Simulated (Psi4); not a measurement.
**C4H6 (methylenecyclopropane): HF/3-21G**

Aim: the energy change on altering one bond length of C4H6 (methylenecyclopropane) at HF/3-21G, from 2 runs. 

The results are computed with Psi4 1.11.

1 further run of the same task is left out (set aside as unsound or not needed).

**What was measured.**

From NIST CCCBDB, for the gas: dipole moment 0.4 D.

The runs below are set against these values where they give the same quantity.

## Step 1: The structure to begin with

C4H6 has 10 atoms, charge 0, and is taken as a singlet. SMILES: `C=C1CC1`. The shape is that of a PBE0-D4/def2-TZVP optimisation.

Bond lengths: C1–C2 1.314 Å, C2–C3 1.458 Å, C2–C4 1.458 Å, C3–C4 1.528 Å, C1–H5 1.085 Å, C1–H6 1.085 Å, C3–H7 1.085 Å, C3–H8 1.085 Å, C4–H9 1.085 Å, C4–H10 1.085 Å. Some angles: C1–C2–C3 148.4°, C1–C2–C4 148.4°, C3–C2–C4 63.2°, C2–C3–C4 58.4°, C2–C4–C3 58.4°, C2–C1–H5 121.2°, C2–C1–H6 121.2°, C2–C3–H7 118.7°, C2–C3–H8 118.7°, C4–C3–H7 117.7°.

## Step 2: Energy and gradient at HF/3-21G

Contents of job.in:

```
memory 2.2 GB

molecule system {
  C
  C 1 R2
  C 2 R3 1 A3
  C 2 R4 1 A4 3 D4
  H 1 R5 2 A5 4 D5
  H 1 R6 5 A6 2 D6
  H 3 R7 2 A7 1 D7
  H 3 R8 7 A8 2 D8
  H 4 R9 2 A9 1 D9
  H 4 R10 9 A10 2 D10

  R2 = 1.314463
  R3 = 1.458028
  A3 = 148.38186
  R4 = 1.457992
  A4 = 148.42113
  D4 = -179.97703
  R5 = 1.084787
  A5 = 121.23259
  D5 = -179.99495
  R6 = 1.084785
  A6 = 117.52188
  D6 = -179.99236
  R7 = 1.085266
  A7 = 118.69947
  D7 = -73.37819
  R8 = 1.085277
  A8 = 114.39593
  D8 = -148.15507
  R9 = 1.085275
  A9 = 118.69993
  D9 = -73.4053
  R10 = 1.085274
  A10 = 114.39247
  D10 = -148.15121
  units angstrom
  symmetry c1
  no_reorient
  no_com
}

set {
  basis         3-21G
  puream        true
  e_convergence 1e-09
  d_convergence 1e-08
  scf_type      pk
}

E, wfn = gradient("hf", return_wfn=True)
```

Run with:

```sh
$ psi4 job.in job.out -n 1
```

job.out:

```text
[...]
  Running in c1 symmetry.
[...]
  Nuclear repulsion =  109.841319143534520
[...]
  Multiplicity = 1
[...]
  Nalpha       = 15
  Nbeta        = 15
[...]
    Number of basis functions: 48
[...]
   @RHF iter   1:  -153.96828761585763   -4.79349e-01   5.55241e-03 ADIIS/DIIS
[...]
   @RHF iter  11:  -154.01759097880881   -1.36424e-12   3.03605e-09 DIIS
[...]
    Orbital Energies [Eh]
    ---------------------
    Doubly Occupied:
       1A    -11.189387     2A    -11.177046     3A    -11.176622
       4A    -11.166648     5A     -1.161256     6A     -0.977750
       7A     -0.832126     8A     -0.726405     9A     -0.652641
      10A     -0.640312    11A     -0.597359    12A     -0.518032
      13A     -0.439927    14A     -0.420213    15A     -0.362634
[...]
  @RHF Final Energy:  -154.01759097880881
   => Energetics <=
    Nuclear Repulsion Energy =            109.8413191435345198
    One-Electron Energy =                -423.6411056464457943
    Two-Electron Energy =                 159.7821955241024625
    Total Energy =                       -154.0175909788088120
[...]
 Multipole Moments:
 ------------------------------------------------------------------------------------
     Multipole            Electronic (a.u.)      Nuclear  (a.u.)        Total (a.u.)
 ------------------------------------------------------------------------------------
 L = 1.  Multiply by 2.5417464519 to convert [e a0] to [Debye]
 Dipole X            :          0.0002279           -0.0003255           -0.0000976
 Dipole Y            :          0.0007229           -0.0007444           -0.0000215
 Dipole Z            :         -0.4283618            0.5534917            0.1251299
 Magnitude           :                                                    0.1251299
[...]
  -Total Gradient:
     Atom            X                  Y                   Z
    ------   -----------------  -----------------  -----------------
       1        0.000008374147    -0.000012372496    -0.011403418726
       2        0.000006994318     0.000040314506     0.032483325792
       3       -0.000014040985     0.019006271022    -0.012134518593
       4        0.000002570354    -0.019030891781    -0.012146005623
       5        0.000004994019    -0.007334667124    -0.003823485777
       6       -0.000015187703     0.007328685714    -0.003834576451
       7       -0.006640047728    -0.004210032541     0.002713364938
       8        0.006646876562    -0.004214844756     0.002711755763
       9        0.006641981581     0.004211794838     0.002720131297
      10       -0.006642514565     0.004215742617     0.002713427382
[...]
```

Wall time 2.9 s (1 thread of AMD EPYC 7R43 (Zen 3), shared host); peak memory 0.19 GiB.

## Step 3: The distorted shape, same level

Contents of calc.py:

```python
import psi4

psi4.set_memory('2200 MB')
psi4.set_num_threads(1)
psi4.core.set_output_file('c4h6.out', False)

mol = psi4.geometry("""
C     -1.115291     1.009748    -0.971912
C     -0.135941     0.421338    -0.321942
C      0.690989    -0.764092    -0.130142
C      0.887309     0.494138     0.714108
H     -1.653261     0.497578    -1.762502
H     -1.415731     2.025438    -0.737672
H      0.122140    -1.892780     0.496620
H      1.447779    -0.997292    -0.872242
H      1.773849     1.092418     0.529908
H      0.579499     0.457438     1.754168
units angstrom
symmetry c1
no_reorient
no_com
""")

psi4.set_options({
    'puream': True,
    'e_convergence': 1e-09,
    'd_convergence': 1e-08,
    'scf_type': 'pk',
})

e, wfn = psi4.gradient('hf/3-21G', return_wfn=True)
psi4.oeprop(wfn, 'WIBERG_LOWDIN_INDICES', 'MULLIKEN_CHARGES', 'MAYER_INDICES', title='HF')
print('gradient / Eh bohr^-1')
print(e.np.round(6))
print(f'energy = {wfn.energy():.10f} Eh')
```

Run with:

```sh
$ python calc.py
```

c4h6.out:

```text
[...]
  Running in c1 symmetry.
[...]
  Nuclear repulsion =  108.714692115461602
[...]
  Multiplicity = 1
[...]
  Nalpha       = 15
  Nbeta        = 15
[...]
    Number of basis functions: 48
[...]
   @RHF iter   1:  -153.92048704516074   -6.10556e-01   5.57378e-03 DIIS/ADIIS
[...]
   @RHF iter  11:  -153.97355751903490   -2.10321e-12   9.36840e-09 DIIS
[...]
    Orbital Energies [Eh]
    ---------------------
    Doubly Occupied:
       1A    -11.208504     2A    -11.192501     3A    -11.180256
       4A    -11.170014     5A     -1.162065     6A     -0.979461
       7A     -0.818452     8A     -0.720267     9A     -0.647026
      10A     -0.625372    11A     -0.597355    12A     -0.486779
      13A     -0.440619    14A     -0.417750    15A     -0.361582
[...]
  @RHF Final Energy:  -153.97355751903490
   => Energetics <=
    Nuclear Repulsion Energy =            108.7146921154616024
    One-Electron Energy =                -421.3604964141464961
    Two-Electron Energy =                 158.6722467796499814
    Total Energy =                       -153.9735575190348982
[...]
 Multipole Moments:
 ------------------------------------------------------------------------------------
     Multipole            Electronic (a.u.)      Nuclear  (a.u.)        Total (a.u.)
 ------------------------------------------------------------------------------------
 L = 1.  Multiply by 2.5417464519 to convert [e a0] to [Debye]
 Dipole X            :         -5.2234318            5.3227368            0.0993050
 Dipole Y            :        -15.3440307           15.4004969            0.0564662
 Dipole Z            :          9.1912337           -9.1671521            0.0240816
 Magnitude           :                                                    0.1167469
[...]
  -Total Gradient:
     Atom            X                  Y                   Z
    ------   -----------------  -----------------  -----------------
       1       -0.008209054373     0.004742888123    -0.005063566948
       2        0.025984655958    -0.008958111465     0.014989146496
       3        0.027648728826     0.081874655673    -0.032975332672
       4       -0.010755436490    -0.007079053028    -0.018895360195
       5       -0.003586967249    -0.004070992439    -0.006404151978
       6       -0.002330746826     0.007617310570     0.002421335661
       7       -0.041079920400    -0.081656175308     0.046066673257
       8        0.008056120061     0.003206521478    -0.007777900056
       9        0.006079671735     0.004945875258    -0.000846803411
      10       -0.001807051241    -0.000622918862     0.008485959846
[...]
  Mulliken Charges: (a.u.)
   Center  Symbol    Alpha    Beta     Spin     Total
       1     C     3.25456  3.25456  0.00000 -0.50911
       2     C     3.04951  3.04951  0.00000 -0.09901
       3     C     3.14979  3.14979  0.00000 -0.29957
       4     C     3.19247  3.19247  0.00000 -0.38494
       5     H     0.39142  0.39142  0.00000  0.21715
       6     H     0.39210  0.39210  0.00000  0.21579
       7     H     0.43223  0.43223  0.00000  0.13555
       8     H     0.37955  0.37955  0.00000  0.24090
       9     H     0.38053  0.38053  0.00000  0.23894
      10     H     0.37784  0.37784  0.00000  0.24431
[...]
```

On the terminal:

```text
gradient / Eh bohr^-1
[[-0.008209  0.004743 -0.005064]
 [ 0.025985 -0.008958  0.014989]
 [ 0.027649  0.081875 -0.032975]
 [-0.010755 -0.007079 -0.018895]
 [-0.003587 -0.004071 -0.006404]
 [-0.002331  0.007617  0.002421]
 [-0.04108  -0.081656  0.046067]
 [ 0.008056  0.003207 -0.007778]
 [ 0.00608   0.004946 -0.000847]
 [-0.001807 -0.000623  0.008486]]
energy = -153.9735575190 Eh
```

Wall time 2.9 s (1 thread of AMD EPYC 7R43 (Zen 3), shared host); peak memory 0.18 GiB.

## Step 4: What came out

At HF/3-21G:

```
                                                         quantity          value
                                        first shape: total energy  -154.01759 Eh
                                       first shape: dipole moment         0.32 D
                                         first shape: HOMO energy       -9.87 eV
                                         first shape: LUMO energy        4.74 eV
                                       first shape: HOMO–LUMO gap       14.60 eV
                            first shape: largest force on an atom     1.670 eV/Å
                                    distorted shape: total energy  -153.97356 Eh
                                   distorted shape: dipole moment         0.30 D
                                     distorted shape: HOMO energy       -9.84 eV
                                     distorted shape: LUMO energy        4.18 eV
                                   distorted shape: HOMO–LUMO gap       14.02 eV
                        distorted shape: largest force on an atom     5.264 eV/Å
energy change with the C3–H7 bond stretched from 1.085 to 1.411 Å       1.198 eV
```

**Reading.** With the C3–H7 bond stretched from 1.085 to 1.411 Å the energy rises by 1.20 eV (116 kJ/mol). The first shape isn't relaxed at this level, so the change isn't measured from a minimum. The largest force (first shape) is 1.67 eV/Å: the shape isn't a stationary point for this species at this level. Experiment gives 0.40 D for the dipole moment (NIST CCCBDB), so the computed value is 0.08 D (20 %) too low. Mulliken charges (distorted shape) run from -0.51 on C1 to +0.24 on H10; they depend strongly on the basis.
